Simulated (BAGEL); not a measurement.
**H2O2 (hydrogen peroxide), step by step**

We compute a single-point energy (HF/cc-pVDZ), then a single-point energy (NEVPT2(2,2)/cc-pVDZ), then the energy (CASPT2(2,2)/cc-pVDZ) of H2O2 (hydrogen peroxide). 

Program for the calculation: BAGEL 1.2.2.

1 further run of the same task is left out (set aside as unsound or not needed).

**What is known from experiment.**

Hydrogen peroxide is a twisted chain in which a single O–O bond joins two hydroxyl groups turned out of a common plane. In the gas the O–O bond is 1.4518 ± 0.0006 Å long and the O–H bond 0.962 ± 0.001 Å, with an H–O–O angle of 100.0 ± 0.1° and a dihedral angle of 113.7 ± 0.2° [2]. These are equilibrium parameters, fitted to the rotational constants of HOOH, HOOD and DOOD after coupled-cluster corrections for vibration [2]. They can be compared directly with a computed minimum, though they are not wholly independent of theory.

The measured rotational constants describe the vibrating molecule. For the ground state of HOOH, A, B and C are 301730.35, 26168.41 and 25158.11 MHz, and for DOOD 165084.51, 23328.73 and 22018.50 MHz, all quoted from earlier work [2]. Vibrational averaging places them below the constants of the static equilibrium structure, so a calculation at the minimum should give larger ones.

The two hydroxyl groups can also tunnel through the trans barrier between mirror-image forms, which splits the ground state. In HOOD, studied by submillimetre and far-infrared spectroscopy in a flowing gas of mixed isotopologues at room temperature, the splitting is 173461.54 ± 0.02 MHz [2], or roughly 6 cm⁻¹. The fit includes interaction between the two sublevels and gives each its own constants: A, B and C are 212836.71, 24848.38 and 23397.99 MHz in the lower, and 212665.34, 24812.97 and 23447.92 MHz in the upper, with fit uncertainties below 0.1 MHz [2]. A static calculation has no such splitting; it appears only when the torsional motion is solved on the potential. It also depends strongly on isotope, and in HOOH is roughly twice as large.

The infrared bands belong to H₂O₂ in ices and are doubtful as frequencies of the free molecule. After electron-irradiated water ice had been warmed to 170 K and most of the water had sublimed, the residue showed the asymmetric bend at 1389 cm⁻¹, the symmetric bend at 1454 cm⁻¹ and their combination at 2848 cm⁻¹ [3]. In the crystalline water ice at 12 K the combination band lay at 2851 ± 2 cm⁻¹ and was about 45 cm⁻¹ wide [3]. Hydrogen bonding stiffens the bends, the asymmetric one most, and so puts them well above their gas-phase positions. H₂¹⁸O₂, formed at 10 K in an ice grown from acetylene, ¹⁸O₂ and hydrogen atoms, absorbed at 832 and 1384 cm⁻¹ in reflection–absorption spectra [1]; the lower band is probably the O–O stretch.

Sources

[1] "Formation of complex molecules in translucent clouds: Acetaldehyde, vinyl alcohol, ketene, and ethanol via nonenergetic processing of C2H2 ice" (2020, arXiv:2002.06971)
[2] "Accidental Interaction in the Torsional Spectrum of Singly Deuterated Hydrogen Peroxide HOOD" (2021, arXiv:2105.09186)
[3] "Formation of Hydrogen, Oxygen, and Hydrogen Peroxide in Electron Irradiated Crystalline Water Ice" (2005, arXiv:astro-ph/0511548)

This is context; the session makes no direct comparison.

## 1. The structure to begin with

The species is H2O2 (4 atoms), meant as a singlet with charge 0. SMILES: `OO`. The O2–H4 distance was set to 1.544 Å, away from the relaxed value. At this shape a bond of the SMILES string is far longer than usual.

Bond lengths: O1–O2 1.426 Å, O1–H3 0.965 Å. Angles: O2–O1–H3 101.1°. A long bond or contact: O2–H4 1.544 Å.

## 2. The energy at HF/cc-pVDZ (density fitting with svp-jkfit) (run 1)

hf.json reads:

```json
{ "bagel": [

{
  "title": "molecule",
  "basis": "cc-pvdz.json",
  "df_basis": "svp-jkfit",
  "angstrom": true,
  "geometry": [
    { "atom": "O", "xyz": [      -0.609087,      -0.725948,       0.577709 ] },
    { "atom": "O", "xyz": [      -0.073987,       0.583552,       0.754009 ] },
    { "atom": "H", "xyz": [       0.064113,      -1.261848,       1.014509 ] },
    { "atom": "H", "xyz": [       0.252100,       0.969800,      -0.704900 ] }
  ]
},

{
  "title": "hf"
},

{
  "title": "print",
  "file": "orbitals.molden",
  "orbitals": true
}

]}
```

The basis set cc-pVDZ is read from a file made from the Basis Set Exchange's data (not shown).

On the command line:

```sh
$ BAGEL_NUM_THREADS=1 BAGEL hf.json > hf.out
```

The program printed:

```text
* using 1 threads per process

  ===============================================================
  ===============================================================

  *** Geometry ***

  { "atom" : "O", "xyz" : [     -1.151008,     -1.371843,      1.091712 ] },
  { "atom" : "O", "xyz" : [     -0.139815,      1.102753,      1.424871 ] },
  { "atom" : "H", "xyz" : [      0.121156,     -2.384547,      1.917144 ] },
  { "atom" : "H", "xyz" : [      0.476400,      1.832656,     -1.332068 ] },

  Number of auxiliary basis functions:      190

  Since a DF basis is specified, we compute 2- and 3-index integrals:
    o Being stored without compression. Storage requirement is 0.002 GB

  Number of basis functions:       38
  Number of electrons      :       18

    * METHOD: MOLECULE                             0.03

  *** RHF ***

  === Nuclear Repulsion ===
    35.1844203597

      * DIIS with orbital gradients will be used.

  === RHF iteration (cc-pvdz.json) ===
      0       -150.52418078          0.02432338           0.00
      1       -150.61558469          0.01539004           0.00
      2       -150.65550567          0.00282258           0.00
      3       -150.65719162          0.00143436           0.00
      4       -150.65765572          0.00058479           0.00
      5       -150.65775354          0.00014244           0.00
      6       -150.65776244          0.00004636           0.00
      7       -150.65776343          0.00001683           0.00
      8       -150.65776353          0.00000764           0.00
      9       -150.65776357          0.00000371           0.00
     10       -150.65776358          0.00000190           0.00
     11       -150.65776358          0.00000060           0.00
     12       -150.65776359          0.00000025           0.00
     13       -150.65776359          0.00000013           0.00
     14       -150.65776359          0.00000005           0.00
     15       -150.65776359          0.00000002           0.00
     16       -150.65776359          0.00000001           0.00
    * SCF iteration converged.

    * Permanent dipole moment:
           (   -0.657625,     0.228852,     0.446287) a.u.

    * METHOD: HF                                   0.07

    * METHOD: PRINT                                0.00

  ===============================================================
```

Wall time 0.22 s (1 thread of Arm Neoverse V1, shared host).

## 3. A single-point energy at NEVPT2(2,2)/cc-pVDZ (density fitting with svp-jkfit) (run 2)

input.json reads:

```json
{ "bagel" : [

{
  "title" : "molecule",
  "basis" : "cc-pvdz.json",
  "df_basis" : "svp-jkfit",
  "angstrom" : "true",
  "geometry" : [
    { "atom" : "O", "xyz" : [   -0.609087,   -0.725948,    0.577709 ] },
    { "atom" : "O", "xyz" : [   -0.073987,    0.583552,    0.754009 ] },
    { "atom" : "H", "xyz" : [    0.064113,   -1.261848,    1.014509 ] },
    { "atom" : "H", "xyz" : [    0.252100,    0.969800,   -0.704900 ] }
  ]
},
{
  "title" : "hf"
},
{
  "title" : "casscf",
  "nstate" : 1,
  "nact" : 2,
  "nclosed" : 8,
  "nspin" : 0,
  "active" : [6, 10],
  "maxiter" : 200,
  "natocc" : "true"
},
{
  "title" : "nevpt2",
  "nstate" : 1,
  "nact" : 2,
  "nclosed" : 8,
  "nspin" : 0,
  "active" : [6, 10],
  "maxiter" : 200,
  "natocc" : "true",
  "ncore" : 2
},
{
  "title" : "print",
  "file" : "orbitals.molden",
  "orbitals" : "true"
}

]}
```

The basis set cc-pVDZ is read from a file made from the Basis Set Exchange's data (not shown).

On the command line:

```sh
$ BAGEL_NUM_THREADS=1 BAGEL input.json > input.out
```

The program printed:

```text
* using 1 threads per process

  ===============================================================
  ===============================================================

  *** Geometry ***

  { "atom" : "O", "xyz" : [     -1.151008,     -1.371843,      1.091712 ] },
  { "atom" : "O", "xyz" : [     -0.139815,      1.102753,      1.424871 ] },
  { "atom" : "H", "xyz" : [      0.121156,     -2.384547,      1.917144 ] },
  { "atom" : "H", "xyz" : [      0.476400,      1.832656,     -1.332068 ] },

  Number of auxiliary basis functions:      190

  Since a DF basis is specified, we compute 2- and 3-index integrals:
    o Being stored without compression. Storage requirement is 0.002 GB

  Number of basis functions:       38
  Number of electrons      :       18

[... 15 lines left out ...]
    * SCF iteration converged.
[... 1 line left out ...]
    * Permanent dipole moment:
[... 27 lines left out ...]
    * Second-order optimization converged. *
[... 1 line left out ...]
     guess   0:   closed 1.                   open ..

  === FCI iteration ===

      0  0      -150.65311777     1.07e-01      0.00
      1  0      -150.71859637     1.81e-02      0.00
      2  0 *    -150.72104241     2.69e-16      0.00

     * ci vector, state   0, <S^2> = 0.0000
       2.     0.9525728091
       .2    -0.3043107677

    * METHOD: CASSCF                               0.31

    * freezing 2 orbitals

  === DF-NEVPT2 calculation ===

    * 3-index integral transformation done
    * assembly done

      NEVPT2 correlation energy:   -0.3579019039      0.02

          (+0)     -0.2799102086
          (+0)'    -0.0264481762
          (+1)     -0.0128800954
          (+1)'    -0.0000000000
          (+2)     -0.0005645983
          (-1)     -0.0350230071
          (-1)'     0.0000000000
          (-2)     -0.0030758184

      NEVPT2 total energy:       -151.0789443101

    * METHOD: NEVPT2                               0.03

    * METHOD: PRINT                                0.00

  ===============================================================
```

It took 0.56 s on 1 thread of Arm Neoverse V1, shared host.

## 4. A single-point energy at CASPT2(2,2)/cc-pVDZ (density fitting with svp-jkfit) (run 3)

input.json reads:

```json
{ "bagel" : [

{
  "title" : "molecule",
  "basis" : "cc-pvdz.json",
  "df_basis" : "svp-jkfit",
  "angstrom" : true,
  "geometry" : [
    { "atom" : "O", "xyz" : [      -0.609087,      -0.725948,       0.577709 ] },
    { "atom" : "O", "xyz" : [      -0.073987,       0.583552,       0.754009 ] },
    { "atom" : "H", "xyz" : [       0.064113,      -1.261848,       1.014509 ] },
    { "atom" : "H", "xyz" : [       0.252100,       0.969800,      -0.704900 ] }
  ]
},

{
  "title" : "hf"
},

{
  "title" : "casscf",
  "nstate" : 1,
  "nact" : 2,
  "nclosed" : 8,
  "active" : [6, 10],
  "maxiter" : 200,
  "natocc" : true
},

{
  "title" : "print",
  "file" : "orbitals.molden",
  "orbitals" : true
},

{
  "title" : "smith",
  "method" : "caspt2",
  "ms" : true,
  "xms" : true,
  "sssr" : true,
  "shift" : 0.2,
  "shift_imag" : true,
  "ncore" : 2
}

]}
```

The basis set cc-pVDZ is read from a file made from the Basis Set Exchange's data (not shown).

On the command line:

```sh
$ BAGEL_NUM_THREADS=1 BAGEL input.json > input.out
```

The program printed:

```text
* using 1 threads per process

  ===============================================================
  ===============================================================

  *** Geometry ***

  { "atom" : "O", "xyz" : [     -1.151008,     -1.371843,      1.091712 ] },
  { "atom" : "O", "xyz" : [     -0.139815,      1.102753,      1.424871 ] },
  { "atom" : "H", "xyz" : [      0.121156,     -2.384547,      1.917144 ] },
  { "atom" : "H", "xyz" : [      0.476400,      1.832656,     -1.332068 ] },

  Number of auxiliary basis functions:      190

  Since a DF basis is specified, we compute 2- and 3-index integrals:
    o Being stored without compression. Storage requirement is 0.002 GB

  Number of basis functions:       38
  Number of electrons      :       18

[... 15 lines left out ...]
    * SCF iteration converged.
[... 1 line left out ...]
    * Permanent dipole moment:
[... 27 lines left out ...]
    * Second-order optimization converged. *
[... 9 lines left out ...]
     * ci vector, state   0, <S^2> = 0.0000
[... 16 lines left out ...]
    * Zeroth order energy : state  0       -0.8142281087
[... 4 lines left out ...]
       #      aibj      arbs      arbi      airj      risj      airs      arst      rist         Etot      error   time
[... 2 lines left out ...]
       0  -0.27938  -0.00370  -0.03608  -0.01337  -0.00074  -0.02519  -0.00000  -0.00000   -0.3584588  0.0022767   0.01
       1  -0.27949  -0.00372  -0.03619  -0.01347  -0.00076  -0.02543  -0.00000  -0.00000   -0.3590592  0.0002616   0.01
       2  -0.27950  -0.00372  -0.03618  -0.01347  -0.00076  -0.02544  -0.00000  -0.00000   -0.3590683  0.0000565   0.01
       3  -0.27950  -0.00372  -0.03618  -0.01347  -0.00076  -0.02544  -0.00000  -0.00000   -0.3590687  0.0000125   0.01
       4  -0.27950  -0.00372  -0.03618  -0.01347  -0.00076  -0.02544   0.00000  -0.00000   -0.3590688  0.0000021   0.01
       5  -0.27950  -0.00372  -0.03618  -0.01347  -0.00076  -0.02544   0.00000   0.00000   -0.3590688  0.0000003   0.01

      ------------------------------------------------------------------------------------------------------------------

    * CASPT2 energy : state  0     -151.0814206784
        w/o shift correction       -151.0801111585
        reference weight              0.9104719418

    * METHOD: SMITH                                0.08

  ===============================================================
```

Run time: 0.6 s. Hardware: 1 thread of Arm Neoverse V1, shared host.

## 5. Outcome

| quantity | value |
| --- | --- |
| run 1, HF/cc-pVDZ: total energy | -150.65776 Eh |
| run 1, HF/cc-pVDZ: dipole moment | 2.10 D |
| run 1, HF/cc-pVDZ: HOMO energy | -11.86 eV |
| run 1, HF/cc-pVDZ: LUMO energy | 1.42 eV |
| run 1, HF/cc-pVDZ: HOMO–LUMO gap | 13.29 eV |
| run 2, NEVPT2(2,2)/cc-pVDZ: total energy | -151.07894 Eh |
| run 3, CASPT2(2,2)/cc-pVDZ: total energy | -151.08142 Eh |
